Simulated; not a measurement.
# BSiC (doublet): correlated methods under varied settings at a displaced geometry (v2)

What do other methods and options give for BSiC (doublet) at this geometry, and how long do they take?

Method: the settings change from run to run; program: unnamed code, Gaussian basis.

22 further runs of the same task are left out: 10 that didn't finish, 12 set aside as unsound or not needed.

## (1) What is computed

The geometry is a PBE0/def2-TZVP stationary point (not a proven minimum) with its atoms shifted at random (size 0.100 Å).

3 atoms, charge 0, spin multiplicity 2.

Atoms are counted from 1 here; the program's logs count them from 0.

Bond lengths: B1–C2 1.391 Å, C2–Si3 1.670 Å. Angles: B1–C2–Si3 170.5°.

## (2) CASSCF(5,4)/cc-pVDZ

in.yaml

```yaml
crystal:
  periodic: [false, false, false]
  atoms:
    - {symbol: B, position_ang: [0.084376, 0.005225, -1.477136]}
    - {symbol: C, position_ang: [-0.080498, 0.013599, -0.095542]}
    - {symbol: Si, position_ang: [-0.003878, -0.018825, 1.572678]}
basis:
  gaussian: {orbitals: cc-pVDZ}
magnetization: {spin_polarized: false, initial_magnetization: 1}
correlation: {active_space: {window: {electrons: 5, orbitals: 4}, states: [{multiplicity: 2, weights: [1, 1, 1, 1]}, {multiplicity: 4, weights: [1]}]}}
output: {forces: true}
```

Launch:

```console
dft run in.yaml --threads 1 --pin off --events-out ev --progress --plain --max-ram 2393MiB
```

The log of the run:

```text
Functional definition: HF
  name "HF"
  cite "Fock, Z. Phys. 61, 126 (1930) doi:10.1007/BF01340294"
  parent pbe
  exchange = exact_x
  correlation = 0
842 factors; integrals over basis functions are off by at most 1.1e-7 eV
mean field evaluation 1: about -9555.5597 eV, gradient 3.1e1 eV
mean field evaluation 2: about -9555.5645 eV, gradient 3.1e1 eV
mean field evaluation 4: about -9559.4794 eV, gradient 4.6e0 eV
mean field evaluation 8: about -9559.7713 eV, gradient 2.7e-1 eV
mean field evaluation 16: about -9558.2264 eV, gradient 1.2e-1 eV
mean field evaluation 32: about -9559.7720 eV, gradient 7.4e-5 eV
mean field evaluation 64: about -9558.2265 eV, gradient 1.8e-6 eV
mean field -9559.77201190 eV, -351.3151415912 hartree, gradient 1.9e-6 eV, S^2 0.750000; 4 other end points of the search recorded, 0 dependent functions left out
reference -9559.77201190 eV, -351.3151415912 hartree; 13, 12 occupied and 33, 34 virtual orbitals, 842 factors
state -9559.63837152 eV, -351.3102303976 hartree
state -9558.36528267 eV, -351.2634452453 hartree
state -9558.35246518 eV, -351.2629742114 hartree
state -9556.96405563 eV, -351.2119511014 hartree
state -9557.79845186 eV, -351.2426145975 hartree
the calculation of the forces begins
Total energy: -9558.22372537 eV, -351.2582431107 hartree
Atom 0 at     0.084376     0.005225    -1.477136 Å, force     0.346196    -0.007349    -3.729713 eV/Å
Atom 1 at    -0.080498     0.013599    -0.095542 Å, force    -0.326083     0.020860     2.384420 eV/Å
Atom 2 at    -0.003878    -0.018825     1.572678 Å, force    -0.020113    -0.013512     1.345293 eV/Å
Dipole moment:    -0.012826    -0.004224     0.502212 e Å
```

Run time: 4.3 s. Hardware: 1 thread of Arm Neoverse V1, shared host.

From the report: 24 determinants; active occupations (of the averaged states) 1.60, 1.55, 1.37, 0.48.

## (3) HF/cc-pVDZ

Edit in.yaml of step 2 so:

```diff
@@ -9,3 +9,3 @@
 magnetization: {spin_polarized: false, initial_magnetization: 1}
-correlation: {active_space: {window: {electrons: 5, orbitals: 4}, states: [{multiplicity: 2, weights: [1, 1, 1, 1]}, {multiplicity: 4, weights: [1]}]}}
-output: {forces: true}
+hamiltonian: {xc: hf}
+output: {orbitals: {seedname: orbitals}}
```

The command is unchanged.

The log of the run:

```text
Functional definition: HF
  name "HF"
  cite "Fock, Z. Phys. 61, 126 (1930) doi:10.1007/BF01340294"
  parent pbe
  exchange = exact_x
  correlation = 0
453 factors; integrals over basis functions are off by at most 8.9e-4 eV
mean field evaluation 1: about -9555.5599 eV, gradient 3.1e1 eV
mean field evaluation 2: about -9555.5645 eV, gradient 3.1e1 eV
mean field evaluation 4: about -9559.4793 eV, gradient 4.6e0 eV
mean field evaluation 8: about -9559.7713 eV, gradient 2.7e-1 eV
mean field evaluation 16: about -9558.2220 eV, gradient 7.9e-1 eV
mean field evaluation 32: about -9553.1660 eV, gradient 7.3e0 eV
mean field evaluation 64: about -9559.7713 eV, gradient 2.7e-1 eV
mean field -9559.77196393 eV, -351.3151398282 hartree, gradient 2.3e-5 eV, S^2 0.750000; 1 other end points of the search recorded, 0 dependent functions left out
reference -9559.77196393 eV, -351.3151398282 hartree; 13, 12 occupied and 33, 34 virtual orbitals, 453 factors
Total energy: -9559.77196393 eV, -351.3151398282 hartree
```

It took 0.57 s on 1 thread of Arm Neoverse V1, shared host.

## (4) FCI/STO-3G

Edit in.yaml of step 3 so:

```diff
@@ -7,5 +7,4 @@
 basis:
-  gaussian: {orbitals: cc-pVDZ}
+  gaussian: {orbitals: STO-3G}
 magnetization: {spin_polarized: false, initial_magnetization: 1}
-hamiltonian: {xc: hf}
-output: {orbitals: {seedname: orbitals}}
+correlation: {method: fci, electrons: outside_noble_gas}
```

The command is unchanged.

The log of the run, cut to the lines that bear on the results:

```text
Functional definition: HF
  name "HF"
  cite "Fock, Z. Phys. 61, 126 (1930) doi:10.1007/BF01340294"
  parent pbe
[...]
324 factors; integrals over basis functions are off by at most 2.9e-8 eV
[...]
mean field -9445.80746485 eV, -347.1270217350 hartree, gradient 2.1e-6 eV, S^2 0.750000; 6 other end points of the search recorded, 0 dependent functions left out
[...]
determinant -9445.80746485 eV, -347.1270217350 hartree, with singles and doubles -9450.58555551 eV, -347.3026133280 hartree
determinant -9444.05245774 eV, -347.0625264133 hartree, with singles and doubles -9448.03768763 eV, -347.2089809104 hartree
determinant -9444.04568874 eV, -347.0622776569 hartree, with singles and doubles -9448.04891863 eV, -347.2093936419 hartree
7 core orbitals not correlated: weight in the atoms' cores, before any rotation towards them, 1.000 or more for the frozen orbitals, at most 0.000 for the correlated occupied ones
reference -9445.80746485 eV, -347.1270217350 hartree; 6, 5 occupied and 6, 7 virtual orbitals, 324 factors
state -9451.16417198 eV, -347.3238770910 hartree
Total energy: -9451.16417198 eV, -347.3238770910 hartree
```

It took 5.5 s on 1 thread of Arm Neoverse V1, shared host.

From the report: 365,904 determinants, symmetry A'.

## (5) NEVPT2(1,2)/def2-SVP

Edit in.yaml of step 4 so:

```diff
@@ -7,4 +7,5 @@
 basis:
-  gaussian: {orbitals: STO-3G}
+  gaussian: {orbitals: def2-SVP}
 magnetization: {spin_polarized: false, initial_magnetization: 1}
-correlation: {method: fci, electrons: outside_noble_gas}
+correlation: {method: sc_nevpt2, electrons: valence, active_space: {window: {electrons: 1, orbitals: 2}, states: [{multiplicity: 2, weights: [1, 0.5]}], root: 0}}
+scf: {lower_state_search: light}
```

Same command.

The log of the run, cut to the lines that bear on the results:

```text
Functional definition: HF
  name "HF"
  cite "Fock, Z. Phys. 61, 126 (1930) doi:10.1007/BF01340294"
  parent pbe
[...]
751 factors; integrals over basis functions are off by at most 2.1e-7 eV
[...]
mean field -9555.78042500 eV, -351.1684534780 hartree, gradient 8.9e-6 eV, S^2 0.750000; 4 other end points of the search recorded, 0 dependent functions left out
reference -9555.78042500 eV, -351.1684534780 hartree; 13, 12 occupied and 33, 34 virtual orbitals, 751 factors
state -9555.67718925 eV, -351.1646596343 hartree
state -9550.47483495 eV, -350.9734766400 hartree
state -9555.67718925 eV, -351.1646596343 hartree; corrected -9562.70668144 eV, -351.4229887076 hartree
state -9550.47483495 eV, -350.9734766400 hartree; corrected -9558.16438645 eV, -351.2560624455 hartree
Total energy: -9562.70668144 eV, -351.4229887076 hartree
```

Run time: 2.7 s. Hardware: 1 thread of Arm Neoverse V1, shared host.

From the report: 1 determinant; active occupations (of the averaged states) 0.67, 0.33.

## (6) NEVPT2(1,3)/cc-pVDZ

in.yaml

```yaml
crystal:
  periodic: [false, false, false]
  atoms:
    - {symbol: B, position_ang: [0.084376, 0.005225, -1.477136]}
    - {symbol: C, position_ang: [-0.080498, 0.013599, -0.095542]}
    - {symbol: Si, position_ang: [-0.003878, -0.018825, 1.572678]}
basis:
  gaussian: {orbitals: cc-pVDZ}
magnetization: {spin_polarized: false, initial_magnetization: 1}
correlation: {method: sc_nevpt2, electrons: outside_noble_gas, active_space: {window: {electrons: 1, orbitals: 3}}}
```

Launched as before.

The log of the run, cut to the lines that bear on the results:

```text
Functional definition: HF
  name "HF"
  cite "Fock, Z. Phys. 61, 126 (1930) doi:10.1007/BF01340294"
  parent pbe
[...]
453 factors; integrals over basis functions are off by at most 8.9e-4 eV
[...]
mean field -9559.77196393 eV, -351.3151398282 hartree, gradient 1.9e-6 eV, S^2 0.750000; 4 other end points of the search recorded, 0 dependent functions left out
reference -9559.77196393 eV, -351.3151398282 hartree; 13, 12 occupied and 33, 34 virtual orbitals, 453 factors
state -9559.77196393 eV, -351.3151398282 hartree
state -9559.77196393 eV, -351.3151398282 hartree; corrected -9566.60768199 eV, -351.5663478337 hartree
WARN: 2 active orbitals are nearly empty or full. The corrections depend on them more than the energy does, and are more stable in an active space without them
Total energy: -9566.60768199 eV, -351.5663478337 hartree
```

It took 3.6 s on 1 thread of Arm Neoverse V1, shared host.

From the report: 2 determinants; active occupations 1.00, 0.00, 0.00. The report marks this result as in doubt.

## (7) CCSDT on ROHF/cc-pVDZ

in.yaml

```yaml
crystal:
  periodic: [false, false, false]
  atoms:
    - {symbol: B, position_ang: [0.084376, 0.005225, -1.477136]}
    - {symbol: C, position_ang: [-0.080498, 0.013599, -0.095542]}
    - {symbol: Si, position_ang: [-0.003878, -0.018825, 1.572678]}
basis:
  gaussian: {orbitals: cc-pVDZ, point_charges: [{charge: -0.50, position_ang: [4.141, -0.638, 0.981]}]}
magnetization: {spin_polarized: false, initial_magnetization: 1}
correlation: {method: ccsdt, electrons: outside_noble_gas}
scf: {lower_state_search: off}
```

The command is unchanged.

The log of the run, cut to the lines that bear on the results:

```text
Functional definition: HF
  name "HF"
  cite "Fock, Z. Phys. 61, 126 (1930) doi:10.1007/BF01340294"
  parent pbe
[...]
841 factors; integrals over basis functions are off by at most 1.3e-7 eV
[...]
mean field -9559.80263421 eV, -351.3162669401 hartree, gradient 2.0e-6 eV, S^2 0.750000; 0 other end points of the search recorded, 0 dependent functions left out
7 core orbitals not correlated: weight in the atoms' cores, before any rotation towards them, 1.000 or more for the frozen orbitals, at most 0.000 for the correlated occupied ones
reference -9559.80263421 eV, -351.3162669401 hartree; 6, 5 occupied and 33, 34 virtual orbitals, 841 factors
second order -6.93864619 eV of doubles, -0.03125935 eV of singles
cycle   1  -7.06689126 eV  change   -9.6e-2 eV  update   1.4e-1
[...]
cycle  26  -8.07554034 eV  change    8.5e-7 eV  update   9.3e-7
Total energy: -9567.87817455 eV, -351.6130375739 hartree
Checks for a lower state left out: stability, starts, cluster_reference, orbital_swaps, neighbouring_geometries, increment
```

It took 49 s on 1 thread of Arm Neoverse V1, shared host; peak memory 0.31 GiB.

From the report: correlation -8.0755 eV; T1 0.037; largest double amplitude 0.10.

## (8) All runs side by side

 † marks a result that the program doubts.

```tsv
level	correlated	functions	energy (eV)	time
CASSCF(5,4)/cc-pVDZ (mean of several states)		46	-9558.2237	4.3 s
HF/cc-pVDZ		46	-9559.7720	0.57 s
FCI/STO-3G	outside noble gas	19	-9451.1642	5.5 s
NEVPT2(1,2)/def2-SVP (lowest root of an average)	valence	46	-9562.7067	2.7 s
NEVPT2(1,3)/cc-pVDZ †	outside noble gas	46	-9566.6077	3.6 s
CCSDT on ROHF/cc-pVDZ (beside a point charge)	outside noble gas	46	-9567.8782	49 s
```

## (9) Summary of results

```
quantity                                                value
    runs                                                    6
quickest                                   HF/cc-pVDZ, 0.57 s
 slowest  CCSDT on ROHF/cc-pVDZ (beside a point charge), 49 s
```

What this shows: Total energies in different bases, with other cores or another treatment of relativity can't be set against each other. CCSDT on ROHF/cc-pVDZ (beside a point charge) took 85 times as long as HF/cc-pVDZ; the jobs differ in more than the method.
